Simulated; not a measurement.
# Al₃H (triplet): one geometry, many settings

Aim: run Al₃H (triplet) at one geometry under a spread of methods and options, and see what each costs and gives.

Program: an electronic-structure code, Gaussian basis. Level of theory: the settings change from run to run. These are calculated values, not measurements.

23 further runs of the same task are left out: 10 that didn't finish, 13 set aside as unsound or not needed. Runs told in other sessions of the task aren't counted.

**1. What is computed**

The geometry is a PBE0/def2-TZVP stationary point (not a proven minimum).

4 atoms, charge 0, spin multiplicity 3.

Atoms are counted from 1 here; the program's logs count them from 0.

Bond lengths: Al1–Al2 2.593 Å, Al1–H4 1.950 Å, Al2–Al3 2.593 Å, Al2–H4 1.874 Å, Al3–H4 1.950 Å. Angles: Al2–Al1–H4 46.1°, Al1–Al2–Al3 97.1°, Al1–Al2–H4 48.5°, Al3–Al2–H4 48.5°, Al2–Al3–H4 46.1°, Al1–H4–Al2 85.4°, Al1–H4–Al3 170.8°, Al2–H4–Al3 85.4°.

**2. CCSD(T) on UHF/6-31++G****

The input, in.yaml:

```yaml
crystal:
  periodic: [false, false, false]
  atoms:
    - {symbol: Al, position_ang: [0.000000, 0.563450, 1.943331]}
    - {symbol: Al, position_ang: [0.000000, -1.153806, 0.000000]}
    - {symbol: Al, position_ang: [0.000000, 0.563450, -1.943331]}
    - {symbol: H, position_ang: [0.000000, 0.720211, 0.000000]}
basis:
  gaussian: {orbitals: "6-31++G**"}
magnetization: {spin_polarized: true, initial_magnetization: 2}
correlation: {method: ccsd_t, electrons: outside_noble_gas}
accuracy: high
scf: {lower_state_search: off}
```

On the command line:

```bash
$ dft run in.yaml --threads 1 --pin off --events-out ev --progress --plain --max-ram 2393MiB
```

The program printed, shortened:

```text
Functional definition: HF
  name "HF"
  cite "Fock, Z. Phys. 61, 126 (1930) doi:10.1007/BF01340294"
  parent pbe
[...]
1374 factors; integrals over basis functions are off by at most 3.8e-9 eV
[...]
mean field -19761.15776160 eV, -726.2091531451 hartree, gradient 3.0e-8 eV, S^2 2.233683; 0 other end points of the search recorded, 0 dependent functions left out
15 core orbitals not correlated: weight in the atoms' cores, before any rotation towards them, 1.000 or more for the frozen orbitals, at most 0.000 for the correlated occupied ones
reference -19761.15776160 eV, -726.2091531451 hartree; 6, 4 occupied and 54, 56 virtual orbitals, 1374 factors
second order -3.94283004 eV of doubles, -0.00000000 eV of singles
cycle   1  -4.64433516 eV  change   -7.0e-1 eV  update   1.2e-1
[...]
cycle  29  -5.16893205 eV  change  -6.8e-11 eV  update  5.8e-10
perturbative correction -0.29328575 eV, -0.0107780524 hartree
Total energy: -19766.61997940 eV, -726.4098859468 hartree
Checks for a lower state left out: stability, starts, cluster_reference, orbital_swaps, neighbouring_geometries, increment
```

Wall time 11 s (1 thread of Arm Neoverse N1, shared host); peak memory 0.36 GiB.

From the report: ⟨S²⟩ of the determinant 2.234 (pure triplet: 2.00); correlation -5.4622 eV; T1 0.053; largest double amplitude 0.07.

**3. MP2 on ROHF/6-31G***

The input, in.yaml:

```yaml
crystal:
  periodic: [false, false, false]
  atoms:
    - {symbol: Al, position_ang: [0.000000, 0.563450, 1.943331]}
    - {symbol: Al, position_ang: [0.000000, -1.153806, 0.000000]}
    - {symbol: Al, position_ang: [0.000000, 0.563450, -1.943331]}
    - {symbol: H, position_ang: [0.000000, 0.720211, 0.000000]}
basis:
  gaussian: {orbitals: "6-31G*", fitting: {mean_field: def2-universal-jkfit}}
magnetization: {spin_polarized: false, initial_magnetization: 2}
correlation: {method: mp2, electrons: outside_noble_gas}
```

Same command.

The program printed:

```text
Functional definition: HF
  name "HF"
  cite "Fock, Z. Phys. 61, 126 (1930) doi:10.1007/BF01340294"
  parent pbe
  exchange = exact_x
  correlation = 0
402 factors; integrals over basis functions are off by at most 3.3e-2 eV
mean field evaluation 1: about -19760.3792 eV, gradient 6.0e0 eV
mean field evaluation 2: about -19760.7091 eV, gradient 2.0e0 eV
mean field evaluation 4: about -19760.7846 eV, gradient 2.3e-1 eV
mean field evaluation 8: about -19760.6394 eV, gradient 1.1e0 eV
mean field evaluation 16: about -19760.6057 eV, gradient 1.3e0 eV
mean field -19760.78711739 eV, -726.1955322217 hartree, gradient 1.5e-6 eV, S^2 2.000000; 4 other end points of the search recorded, 0 dependent functions left out
mean field evaluation 32: about -19760.1680 eV, gradient 3.8e0 eV
15 core orbitals not correlated: weight in the atoms' cores, before any rotation towards them, 1.000 or more for the frozen orbitals, at most 0.000 for the correlated occupied ones
reference -19760.78711739 eV, -726.1955322217 hartree; 6, 4 occupied and 38, 40 virtual orbitals, 402 factors
second order -4.09003771 eV of doubles, -0.07828798 eV of singles
Total energy: -19764.95544308 eV, -726.3487153654 hartree
```

It took 3.2 s on 1 thread of Arm Neoverse N1, shared host.

**4. MP2 on ROHF/cc-pVDZ**

in.yaml: that of step 3 with these lines changed.

```diff
@@ -8,4 +8,5 @@
 basis:
-  gaussian: {orbitals: "6-31G*", fitting: {mean_field: def2-universal-jkfit}}
+  gaussian: {orbitals: cc-pVDZ, point_charges: [{charge: 0.50, position_ang: [4.161, -0.958, -0.180]}]}
 magnetization: {spin_polarized: false, initial_magnetization: 2}
-correlation: {method: mp2, electrons: outside_noble_gas}
+correlation: {method: mp2, electrons: valence}
+output: {forces: true}
```

Same command.

The program printed, shortened:

```text
Functional definition: HF
  name "HF"
  cite "Fock, Z. Phys. 61, 126 (1930) doi:10.1007/BF01340294"
  parent pbe
[...]
588 factors; integrals over basis functions are off by at most 1.3e-3 eV
[...]
mean field -19762.19466697 eV, -726.2472587143 hartree, gradient 2.1e-6 eV, S^2 2.000000; 6 other end points of the search recorded, 0 dependent functions left out
[...]
15 core orbitals not correlated: weight in the atoms' cores, before any rotation towards them, 1.000 or more for the frozen orbitals, at most 0.000 for the correlated occupied ones
reference -19762.19466697 eV, -726.2472587143 hartree; 6, 4 occupied and 38, 40 virtual orbitals, 588 factors
second order -4.49168885 eV of doubles, -0.08232460 eV of singles
[...]
Total energy: -19766.76868041 eV, -726.4153506079 hartree
Atom 0 at     0.000000     0.563450     1.943331 Å, force     0.018371     0.174205     0.294442 eV/Å
Atom 1 at     0.000000    -1.153806     0.000000 Å, force     0.088034    -0.218020    -0.010925 eV/Å
Atom 2 at     0.000000     0.563450    -1.943331 Å, force     0.021769     0.167472    -0.277585 eV/Å
Atom 3 at     0.000000     0.720211     0.000000 Å, force    -0.046479    -0.115446    -0.007878 eV/Å
Dipole moment:    -0.278513     0.131899     0.025292 e Å
```

Run time: 6 s. Hardware: 1 thread of Arm Neoverse N1, shared host.

**5. MP2 on ROHF/def2-SVP**

in.yaml: that of step 4 with these lines changed.

```diff
@@ -8,5 +8,5 @@
 basis:
-  gaussian: {orbitals: cc-pVDZ, point_charges: [{charge: 0.50, position_ang: [4.161, -0.958, -0.180]}]}
+  gaussian: {orbitals: def2-SVP, point_charges: [{charge: -1.00, position_ang: [3.289, -0.745, -0.399]}]}
 magnetization: {spin_polarized: false, initial_magnetization: 2}
-correlation: {method: mp2, electrons: valence}
+correlation: {method: mp2, electrons: outside_noble_gas}
 output: {forces: true}
```

Launched as before.

The program printed, shortened:

```text
Functional definition: HF
  name "HF"
  cite "Fock, Z. Phys. 61, 126 (1930) doi:10.1007/BF01340294"
  parent pbe
[...]
526 factors; integrals over basis functions are off by at most 1.8e-3 eV
[...]
mean field -19755.97281132 eV, -726.0186097366 hartree, gradient 2.2e-6 eV, S^2 2.000000; 8 other end points of the search recorded, 0 dependent functions left out
[...]
15 core orbitals not correlated: weight in the atoms' cores, before any rotation towards them, 1.000 or more for the frozen orbitals, at most 0.000 for the correlated occupied ones
reference -19755.97281132 eV, -726.0186097366 hartree; 6, 4 occupied and 38, 40 virtual orbitals, 526 factors
second order -4.33392178 eV of doubles, -0.07837210 eV of singles
[...]
Total energy: -19760.38510520 eV, -726.1807585460 hartree
Atom 0 at     0.000000     0.563450     1.943331 Å, force    -0.064495    -0.153677    -0.341268 eV/Å
Atom 1 at     0.000000    -1.153806     0.000000 Å, force     0.368922     0.364357     0.117540 eV/Å
Atom 2 at     0.000000     0.563450    -1.943331 Å, force     0.065998    -0.063878     0.234791 eV/Å
Atom 3 at     0.000000     0.720211     0.000000 Å, force     0.199291    -0.190328    -0.003075 eV/Å
Dipole moment:     0.724615    -0.303066    -0.192523 e Å
```

Wall time 5.5 s (1 thread of Arm Neoverse N1, shared host).

**6. CASSCF(4,3)/STO-3G**

in.yaml: that of step 5 with these lines changed.

```diff
@@ -8,5 +8,5 @@
 basis:
-  gaussian: {orbitals: def2-SVP, point_charges: [{charge: -1.00, position_ang: [3.289, -0.745, -0.399]}]}
+  gaussian: {orbitals: STO-3G}
 magnetization: {spin_polarized: false, initial_magnetization: 2}
-correlation: {method: mp2, electrons: outside_noble_gas}
+correlation: {active_space: {window: {electrons: 4, orbitals: 3}}}
 output: {forces: true}
```

Launched as before.

The program printed, shortened:

```text
Functional definition: HF
  name "HF"
  cite "Fock, Z. Phys. 61, 126 (1930) doi:10.1007/BF01340294"
  parent pbe
[...]
291 factors; integrals over basis functions are off by at most 1.0e-4 eV
[...]
mean field -19518.38747946 eV, -717.2875098319 hartree, gradient 1.3e-7 eV, S^2 2.000000; 12 other end points of the search recorded, 0 dependent functions left out
reference -19518.38747946 eV, -717.2875098319 hartree; 21, 19 occupied and 7, 9 virtual orbitals, 291 factors
state -19518.38747946 eV, -717.2875098319 hartree
[...]
WARN: the results are in doubt because the forces break the atoms' symmetry
Total energy: -19518.38747946 eV, -717.2875098319 hartree
Atom 0 at     0.000000     0.563450     1.943331 Å, force     0.363151    -1.483860    -2.153498 eV/Å
Atom 1 at     0.000000    -1.153806     0.000000 Å, force    -0.060764     2.074234     0.000000 eV/Å
Atom 2 at     0.000000     0.563450    -1.943331 Å, force     0.363151    -1.483860     2.153498 eV/Å
Atom 3 at     0.000000     0.720211     0.000000 Å, force    -0.665539     0.893486    -0.000000 eV/Å
Dipole moment:     0.071314     0.180996    -0.000000 e Å
In doubt: the forces break the atoms' symmetry
```

Run time: 2.4 s. Hardware: 1 thread of Arm Neoverse N1, shared host.

From the report: 9 determinants; active occupations 2.00, 1.00, 1.00. With so small a space the active step adds no correlation: the energy is the mean field's. The program marks this result as in doubt; its last lines say why.

**7. CCSD(T)/def2-mTZVP**

in.yaml: that of step 6 with these lines changed.

```diff
@@ -8,5 +8,7 @@
 basis:
-  gaussian: {orbitals: STO-3G}
+  gaussian: {orbitals: def2-mTZVP}
 magnetization: {spin_polarized: false, initial_magnetization: 2}
-correlation: {active_space: {window: {electrons: 4, orbitals: 3}}}
-output: {forces: true}
+hamiltonian: {xc: {name: B3LYP}}
+correlation: {method: ccsd_t, electrons: outside_noble_gas}
+accuracy: high
+scf: {omitted_lower_state_checks: [cluster_reference]}
```

Launched as before.

The program printed, shortened:

```text
Functional definition: B3LYP
  name "B3LYP"
  cite "Stephens, Devlin, Chabalowski & Frisch, J. Phys. Chem. 98, 11623 (1994) doi:10.1021/j100096a001"
  cite "Becke, Phys. Rev. A 38, 3098 (1988) doi:10.1103/PhysRevA.38.3098"
  cite "Lee, Yang & Parr, Phys. Rev. B 37, 785 (1988) doi:10.1103/PhysRevB.37.785"
  cite "Vosko, Wilk & Nusair, Can. J. Phys. 58, 1200 (1980) doi:10.1139/p80-159"
[...]
1263 factors; integrals over basis functions are off by at most 3.7e-9 eV
[...]
mean field -19806.20216670 eV, -727.8645045003 hartree, gradient 1.1e-8 eV, S^2 2.000000; 4 other end points of the search recorded, 0 dependent functions left out
15 core orbitals not correlated: weight in the atoms' cores, before any rotation towards them, 1.000 or more for the frozen orbitals, at most 0.000 for the correlated occupied ones
reference -19761.42661725 eV, -726.2190334079 hartree; 6, 4 occupied and 48, 50 virtual orbitals, 1263 factors
second order -4.09264499 eV of doubles, -0.31491062 eV of singles
cycle   1  -4.77728358 eV  change   -3.7e-1 eV  update   9.8e-2
[...]
cycle  27  -5.09315257 eV  change  -3.7e-11 eV  update  6.9e-10
perturbative correction -0.29101932 eV, -0.0106947628 hartree
Total energy: -19766.81078915 eV, -726.4168980756 hartree
Checks for a lower state left out: cluster_reference
```

Run time: 20 s. Hardware: 1 thread of Arm Neoverse N1, shared host; peak memory 0.32 GiB.

From the report: correlation -5.3842 eV; T1 0.026; largest double amplitude 0.08. The orbitals are Kohn-Sham ones, so correlation energy and T1 don't compare with those on Hartree-Fock orbitals.

**8. CCSD(T) on UHF/6-31G***

in.yaml: that of step 7 with these lines changed.

```diff
@@ -8,7 +8,6 @@
 basis:
-  gaussian: {orbitals: def2-mTZVP}
-magnetization: {spin_polarized: false, initial_magnetization: 2}
-hamiltonian: {xc: {name: B3LYP}}
+  gaussian: {orbitals: "6-31G*"}
+magnetization: {spin_polarized: true, initial_magnetization: 2}
 correlation: {method: ccsd_t, electrons: outside_noble_gas}
-accuracy: high
 scf: {omitted_lower_state_checks: [cluster_reference]}
+output: {forces: true}
```

The command is unchanged.

The program printed, shortened:

```text
Functional definition: HF
  name "HF"
  cite "Fock, Z. Phys. 61, 126 (1930) doi:10.1007/BF01340294"
  parent pbe
[...]
527 factors; integrals over basis functions are off by at most 7.4e-4 eV
[...]
mean field -19761.08408666 eV, -726.2064456410 hartree, gradient 1.5e-6 eV, S^2 2.230022; 6 other end points of the search recorded, 0 dependent functions left out
15 core orbitals not correlated: weight in the atoms' cores, before any rotation towards them, 1.000 or more for the frozen orbitals, at most 0.000 for the correlated occupied ones
reference -19761.08408666 eV, -726.2064456410 hartree; 6, 4 occupied and 38, 40 virtual orbitals, 527 factors
second order -3.67572918 eV of doubles, -0.00000000 eV of singles
cycle   1  -4.37330876 eV  change   -7.0e-1 eV  update   1.2e-1
[...]
cycle  18  -4.90745574 eV  change    2.8e-7 eV  update   2.8e-7
perturbative correction -0.28131829 eV, -0.0103382566 hartree
[...]
Total energy: -19766.27286070 eV, -726.3971295698 hartree
Atom 0 at     0.000000     0.563450     1.943331 Å, force     0.000000     0.029250     0.141077 eV/Å
Atom 1 at     0.000000    -1.153806     0.000000 Å, force    -0.000000    -0.074039     0.000000 eV/Å
Atom 2 at     0.000000     0.563450    -1.943331 Å, force     0.000000     0.029250    -0.141077 eV/Å
Atom 3 at     0.000000     0.720211     0.000000 Å, force     0.000000     0.015540    -0.000000 eV/Å
Dipole moment:    -0.000000     0.053888    -0.000000 e Å
Checks for a lower state left out: cluster_reference
```

Wall time 9.5 s (1 thread of Arm Neoverse N1, shared host).

From the report: ⟨S²⟩ of the determinant 2.230 (pure triplet: 2.00); correlation -5.1888 eV; T1 0.053; largest double amplitude 0.08.

**9. HF (UHF)/def2-SVP**

in.yaml: that of step 8 with these lines changed.

```diff
@@ -8,6 +8,5 @@
 basis:
-  gaussian: {orbitals: "6-31G*"}
+  gaussian: {orbitals: def2-SVP}
 magnetization: {spin_polarized: true, initial_magnetization: 2}
-correlation: {method: ccsd_t, electrons: outside_noble_gas}
-scf: {omitted_lower_state_checks: [cluster_reference]}
-output: {forces: true}
+hamiltonian: {xc: hf}
+output: {forces: true, orbitals: {seedname: orbitals}}
```

The command is unchanged.

The program printed, shortened:

```text
Functional definition: HF
  name "HF"
  cite "Fock, Z. Phys. 61, 126 (1930) doi:10.1007/BF01340294"
  parent pbe
[...]
526 factors; integrals over basis functions are off by at most 1.8e-3 eV
[...]
mean field -19755.69201044 eV, -726.0082904947 hartree, gradient 3.0e-5 eV, S^2 2.236245; 0 other end points of the search recorded, 0 dependent functions left out
[...]
reference -19755.69201044 eV, -726.0082904947 hartree; 21, 19 occupied and 38, 40 virtual orbitals, 526 factors
Total energy: -19755.69201044 eV, -726.0082904947 hartree
Atom 0 at     0.000000     0.563450     1.943331 Å, force    -0.000000     0.135298     0.175409 eV/Å
Atom 1 at     0.000000    -1.153806     0.000000 Å, force     0.000000    -0.322701    -0.000000 eV/Å
Atom 2 at     0.000000     0.563450    -1.943331 Å, force    -0.000000     0.135298    -0.175409 eV/Å
Atom 3 at     0.000000     0.720211     0.000000 Å, force    -0.000000     0.052105    -0.000000 eV/Å
Dipole moment:     0.000000     0.126315     0.000000 e Å
```

It took 3 s on 1 thread of Arm Neoverse N1, shared host.

From the report: ⟨S²⟩ of the determinant 2.236 (pure triplet: 2.00).

**10. MP2 on ROHF/6-31G**

in.yaml: that of step 9 with these lines changed.

```diff
@@ -8,5 +8,4 @@
 basis:
-  gaussian: {orbitals: def2-SVP}
-magnetization: {spin_polarized: true, initial_magnetization: 2}
-hamiltonian: {xc: hf}
-output: {forces: true, orbitals: {seedname: orbitals}}
+  gaussian: {orbitals: 6-31G, point_charges: [{charge: 0.50, position_ang: [4.789, 0.330, 0.577]}]}
+magnetization: {spin_polarized: false, initial_magnetization: 2}
+correlation: {method: mp2, electrons: outside_noble_gas}
```

Same command.

The program printed, shortened:

```text
Functional definition: HF
  name "HF"
  cite "Fock, Z. Phys. 61, 126 (1930) doi:10.1007/BF01340294"
  parent pbe
[...]
446 factors; integrals over basis functions are off by at most 1.3e-4 eV
[...]
mean field -19760.05649514 eV, -726.1686823491 hartree, gradient 2.1e-6 eV, S^2 2.000000; 6 other end points of the search recorded, 0 dependent functions left out
[...]
15 core orbitals not correlated: weight in the atoms' cores, before any rotation towards them, 1.000 or more for the frozen orbitals, at most 0.000 for the correlated occupied ones
reference -19760.05649514 eV, -726.1686823491 hartree; 6, 4 occupied and 20, 22 virtual orbitals, 446 factors
second order -2.74762397 eV of doubles, -0.06423901 eV of singles
Total energy: -19762.86835812 eV, -726.2720164078 hartree
```

Wall time 1.9 s (1 thread of Arm Neoverse N1, shared host).

**11. All runs side by side**

 † marks a result that the program doubts.

```tsv
level	correlated	functions	energy (eV)	time
CCSD(T) on UHF/6-31++G**	outside noble gas	75	-19766.6200	11 s
MP2 on ROHF/6-31G*	outside noble gas	59	-19764.9554	3.2 s
MP2 on ROHF/cc-pVDZ (beside a point charge)	valence	59	-19766.7687	6 s
MP2 on ROHF/def2-SVP (beside a point charge)	outside noble gas	59	-19760.3851	5.5 s
CASSCF(4,3)/STO-3G †		28	-19518.3875	2.4 s
CCSD(T)/def2-mTZVP (on B3LYP orbitals)	outside noble gas	69	-19766.8108	20 s
CCSD(T) on UHF/6-31G*	outside noble gas	59	-19766.2729	9.5 s
HF (UHF)/def2-SVP		59	-19755.6920	3 s
MP2 on ROHF/6-31G (beside a point charge)	outside noble gas	41	-19762.8684	1.9 s
```

**12. Results**

| quantity | value |
| --- | --- |
| runs | 9 |
| quickest | MP2 on ROHF/6-31G (beside a point charge), 1.9 s |
| slowest | CCSD(T)/def2-mTZVP (on B3LYP orbitals), 20 s |

Total energies in different bases, with other cores or another treatment of relativity can't be set against each other. CCSD(T)/def2-mTZVP (on B3LYP orbitals) took 11 times as long as MP2 on ROHF/6-31G (beside a point charge); the jobs differ in more than the method.
